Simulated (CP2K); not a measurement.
**NO2 (nitrogen dioxide): UPBE/TZV2P-MOLOPT-PBE-GTH (core potential)**

What is the energy change on altering one bond length of NO2 (nitrogen dioxide) at UPBE/TZV2P-MOLOPT-PBE-GTH (core potential)? 

The calculation is run with CP2K 2026.2.

1 further run of the same task is left out (set aside as unsound or not needed).

**Measured values to compare with.**

NIST CCCBDB quotes, for the gas: dipole moment 0.32 D.

The runs below are set against these values where they give the same quantity.

## (1) Starting point

NO2: 3 atoms, total charge 0, spin state doublet. As SMILES, `[O]N=O`. The shape is that of a PBE0-D4/def2-TZVP optimisation.

Bond lengths: O1–N2 1.183 Å, N2–O3 1.183 Å. Angles: O1–N2–O3 134.8°.

## (2) A single-point energy at UPBE/TZV2P-MOLOPT-PBE-GTH (core potential)

calc.inp

```
&GLOBAL
  PROJECT_NAME calc
  RUN_TYPE ENERGY
  PRINT_LEVEL MEDIUM
&END GLOBAL

&FORCE_EVAL
  METHOD QS
  &DFT
    BASIS_SET_FILE_NAME BASIS_MOLOPT_UZH
    POTENTIAL_FILE_NAME POTENTIAL_UZH
    CHARGE 0
    MULTIPLICITY 2
    LSD T
    &QS
      METHOD GPW
      EPS_DEFAULT 1.0E-10
    &END QS
    &MGRID
      CUTOFF 400
      REL_CUTOFF 50
      NGRIDS 4
    &END MGRID
    &POISSON
      PERIODIC NONE
      POISSON_SOLVER MULTIPOLE
    &END POISSON
    &SCF
      SCF_GUESS ATOMIC
      EPS_SCF 1.0E-06
      MAX_SCF 30
      &OT ON
        MINIMIZER CG
        PRECONDITIONER FULL_ALL
      &END OT
      &OUTER_SCF
        EPS_SCF 1.0E-06
        MAX_SCF 5
      &END OUTER_SCF
    &END SCF
    &XC
      &XC_FUNCTIONAL PBE
      &END XC_FUNCTIONAL
    &END XC
    &PRINT
      &MOMENTS
        PERIODIC F
        REFERENCE COM
        MAX_MOMENT 1
      &END MOMENTS
      &MO_CUBES
        NLUMO 5
        NHOMO -1
        WRITE_CUBE F
      &END MO_CUBES
      &HIRSHFELD OFF
      &END HIRSHFELD
    &END PRINT
  &END DFT
  &SUBSYS
    &CELL
      ABC [angstrom] 7.5 9.2 7.3
      PERIODIC NONE
    &END CELL
    &COORD
      UNIT bohr
      O      0.3963890    -2.0450427     0.0011716
      N     -0.5016656    -0.0172154    -0.2756921
      O      0.1052388     2.0622581     0.2745205
    &END COORD
    &TOPOLOGY
      &CENTER_COORDINATES
      &END CENTER_COORDINATES
    &END TOPOLOGY
    &KIND O
      BASIS_SET TZV2P-MOLOPT-PBE-GTH-q6
      POTENTIAL GTH-PBE-q6
    &END KIND
    &KIND N
      BASIS_SET TZV2P-MOLOPT-PBE-GTH-q5
      POTENTIAL GTH-PBE-q5
    &END KIND
  &END SUBSYS
&END FORCE_EVAL
```

The run is started by

```console
$ OMP_NUM_THREADS=1 cp2k.psmp calc.inp > calc.out
```

What it wrote:

```text
CP2K| version string:                                       CP2K version 2026.2
[...]
 GLOBAL| Method name                                                        CP2K
[...]
 GLOBAL| Run type                                                         ENERGY
[...]
 DFT| Spin unrestricted (spin-polarized) Kohn-Sham calculation               UKS
 DFT| Multiplicity                                                             2
[...]
 DFT| Charge                                                                   0
[...]
 FUNCTIONAL| PBE:
 QS| Method:                                                                 GPW
[...]
 QS| Density cutoff [a.u.]:                                                200.0
[...]
 QS| Relative density cutoff [a.u.]:                                        25.0
[...]
                             - Atoms:                                          3
[...]
                             - Spherical basis functions:                     87
[...]
 Number of electrons:                                                          9
[...]
     1 OT CG       0.15E+00    0.8     0.12466660       -40.1276083970 -4.01E+01
[...]
     5 OT CG       0.33E+00    1.0     0.00000041       -41.8819133629 -3.05E-10
  *** SCF run converged in     5 steps ***
[...]
  Overlap energy of the core charge distribution:               0.00000006507104
  Self energy of the core charge distribution:               -107.93084652382552
  Core Hamiltonian energy:                                     30.85979446757074
  Hartree energy:                                              44.60331009497746
  Exchange-correlation energy:                                 -9.41417146670348
  Total energy:                                               -41.88191336290977
[...]
                     Mulliken Population Analysis
 #  Atom  Element  Kind  Atomic population (alpha,beta) Net charge  Spin moment
       1     O        1         3.317340     3.092126    -0.409466     0.225214
       2     N        2         2.365350     1.815759     0.818892     0.549591
       3     O        1         3.317311     3.092115    -0.409426     0.225195
 # Total charge and spin        9.000000     8.000000     0.000000     1.000000
[...]
  Dipole moment [Debye]
    X= -0.2313360E+00 Y= -0.7964040E-02 Z= -0.1275425E+00  Total=      0.2642856
[...]
 WARNING : did not converge in ot_eigensolver
 number of iterations          299  exceeded maximum
 current gradient / target gradient   1.4856640978378717E-003  /    1.0000000000000001E-005
[...]
 WARNING : did not converge in ot_eigensolver
 number of iterations          299  exceeded maximum
 current gradient / target gradient   1.2048777168777308E-003  /    1.0000000000000001E-005
[...]
 HOMO - LUMO gap [eV] :    3.645222
 ENERGY| Total FORCE_EVAL ( QS ) energy [hartree]            -41.881913362909771
[...]
```

Wall time 54 s (1 thread of Arm Neoverse V2, shared host); peak memory 0.61 GiB.

## (3) The distorted shape at the same level

Edit calc.inp of step 2 so:

```diff
@@ -1,3 +1,3 @@
 &GLOBAL
-  PROJECT_NAME calc
+  PROJECT calc
   RUN_TYPE ENERGY
@@ -5,5 +5,4 @@
 &END GLOBAL
-
 &FORCE_EVAL
-  METHOD QS
+  METHOD Quickstep
   &DFT
@@ -13,3 +12,3 @@
     MULTIPLICITY 2
-    LSD T
+    UKS T
     &QS
@@ -30,6 +29,6 @@
       EPS_SCF 1.0E-06
-      MAX_SCF 30
+      MAX_SCF 50
       &OT ON
-        MINIMIZER CG
-        PRECONDITIONER FULL_ALL
+        MINIMIZER DIIS
+        PRECONDITIONER FULL_SINGLE_INVERSE
       &END OT
@@ -37,3 +36,3 @@
         EPS_SCF 1.0E-06
-        MAX_SCF 5
+        MAX_SCF 10
       &END OUTER_SCF
@@ -51,3 +50,3 @@
       &MO_CUBES
-        NLUMO 5
+        NLUMO 3
         NHOMO -1
@@ -61,3 +60,3 @@
     &CELL
-      ABC [angstrom] 7.5 9.2 7.3
+      ABC [angstrom] 7.5 9.5 7.4
       PERIODIC NONE
@@ -65,6 +64,5 @@
     &COORD
-      UNIT bohr
-      O      0.3963890    -2.0450427     0.0011716
-      N     -0.5016656    -0.0172154    -0.2756921
-      O      0.1052388     2.0622581     0.2745205
+      O      0.113421    -1.412283    -0.086720
+      N     -0.361809    -0.339203    -0.233230
+      O      0.055690     1.091300     0.145270
     &END COORD
```

The run is started by

```console
$ OMP_NUM_THREADS=1 cp2k.psmp -i calc.inp > calc.out 2>&1
```

What it wrote:

```text
CP2K| version string:                                       CP2K version 2026.2
[...]
 GLOBAL| Method name                                                        CP2K
[...]
 GLOBAL| Run type                                                         ENERGY
[...]
 DFT| Spin unrestricted (spin-polarized) Kohn-Sham calculation               UKS
 DFT| Multiplicity                                                             2
[...]
 DFT| Charge                                                                   0
[...]
 FUNCTIONAL| PBE:
 QS| Method:                                                                 GPW
[...]
 QS| Density cutoff [a.u.]:                                                200.0
[...]
 QS| Relative density cutoff [a.u.]:                                        25.0
[...]
                             - Atoms:                                          3
[...]
                             - Spherical basis functions:                     87
[...]
 Number of electrons:                                                          9
[...]
     1 OT DIIS     0.80E-01    0.9     0.10457270       -40.3750758818 -4.04E+01
[...]
     7 OT DIIS     0.80E-01    0.9     0.00000081       -41.8336315588 -4.15E-10
  *** SCF run converged in     7 steps ***
[...]
  Overlap energy of the core charge distribution:               0.00000003253792
  Self energy of the core charge distribution:               -107.93084652382552
  Core Hamiltonian energy:                                     30.10606432223868
  Hartree energy:                                              45.19461719663085
  Exchange-correlation energy:                                 -9.20346658641970
  Total energy:                                               -41.83363155883778
[...]
                     Mulliken Population Analysis
 #  Atom  Element  Kind  Atomic population (alpha,beta) Net charge  Spin moment
       1     O        1         3.174072     3.058688    -0.232760     0.115385
       2     N        2         2.368111     2.092517     0.539371     0.275594
       3     O        1         3.457816     2.848795    -0.306611     0.609021
 # Total charge and spin        9.000000     8.000000     0.000000     1.000000
[...]
  Dipole moment [Debye]
    X= -0.4578346E-01 Y= -0.1222713E+01 Z= -0.1559548E+00  Total=      1.2334686
[...]
 HOMO - LUMO gap [eV] :    2.128408
 ENERGY| Total FORCE_EVAL ( QS ) energy [hartree]            -41.833631558837780
[...]
```

Wall time 55 s (1 thread of Arm Neoverse V2, shared host); peak memory 0.61 GiB.

## (4) Summary of results

Level: UPBE/TZV2P-MOLOPT-PBE-GTH (core potential).

| quantity | value |
| --- | --- |
| first shape: total energy | -41.88191 Eh |
| first shape: dipole moment | 0.26 D |
| first shape: HOMO energy (highest over α and β) | -6.36 eV |
| first shape: LUMO energy (lowest over α and β) | -4.74 eV |
| first shape: ⟨S²⟩ | 0.752 |
| distorted shape: total energy | -41.83363 Eh |
| distorted shape: dipole moment | 1.23 D |
| distorted shape: HOMO energy (highest over α and β) | -7.58 eV |
| distorted shape: LUMO energy (lowest over α and β) | -5.71 eV |
| distorted shape: ⟨S²⟩ | 0.759 |
| energy change with the N2–O3 bond stretched from 1.183 to 1.538 Å | 1.314 eV |

**Reading.** With the N2–O3 bond stretched from 1.183 to 1.538 Å the energy rises by 1.31 eV (127 kJ/mol). The first shape isn't relaxed at this level, so the change isn't measured from a minimum. The measured dipole moment is 0.32 D (NIST CCCBDB); the computed value is 0.06 D (17 %) too low.
